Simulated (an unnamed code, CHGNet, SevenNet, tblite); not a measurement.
**Zinc-blende BP, elastic constant C11**

Reference value: 315 GPa (measured, temperature not stated, no zero-point or thermal correction, our sources range from 315 to 354; as tabulated in Råsander and Moram (2015), arXiv:1505.02379).

**Question.** What do GFN1-xTB, GFN2-xTB, CHGNet-r²SCAN, SevenNet-l3i5, LDA, PBE, PBEsol, r²SCAN, HSE06, PBE0 give, and how far is each from the reference?

**Answer.** 
| level (code) | value (GPa) | cell (Å³/atom) | difference (%) |
|---|---|---|---|
| GFN1-xTB (tblite) | 305 | 11.96 | -3.2 |
| GFN2-xTB (tblite) | 325 | 11.90 | +3.2 |
| CHGNet-r²SCAN | 208 | 11.64 | -34 |
| SevenNet-l3i5 | 190 | 11.74 | -40 |
| LDA (unnamed code) | 359 | 11.32 | +14.0 |
| PBE (unnamed code) | 340 | 11.76 | +7.9 |
| PBEsol (unnamed code) | 347 | 11.54 | +10.2 |
| r²SCAN (unnamed code) | 361 | 11.67 | +14.6 |
| HSE06 (unnamed code) | 367 | 11.57 | +16.5 |
| PBE0 (unnamed code) | 368 | 11.57 | +16.8 |

The reference's temperature isn't stated, so close values are not ranked against it. Off by more than 31 %, or 43 % on the side where a correction would as a rule narrow the miss (bounds picked here): SevenNet-l3i5 (-40 %), CHGNet-r²SCAN (-34 %).

The reference isn't brought to a static lattice, while the calculations are for one, so the differences are not the levels' errors alone. A static lattice is as a rule stiffer than a warm one, by over a tenth in soft solids.  GFN1-xTB, GFN2-xTB: the method was fitted mainly to molecules. GFN1-xTB, GFN2-xTB: the run uses a supercell at the zone centre in place of a k mesh. Each level is taken at its own relaxed cell. Cutoffs and k meshes differ between the levels. The unnamed code's density-functional and Hartree–Fock values are scalar-relativistic unless marked +SOC, with PAW data made under PBE.

Machine-learned potentials (CHGNet-r²SCAN, SevenNet-l3i5) are trained on DFT data: a solid inside that data is no test of them.

Differences are worked out from the printed values.

The unnamed code is a first-principles code.
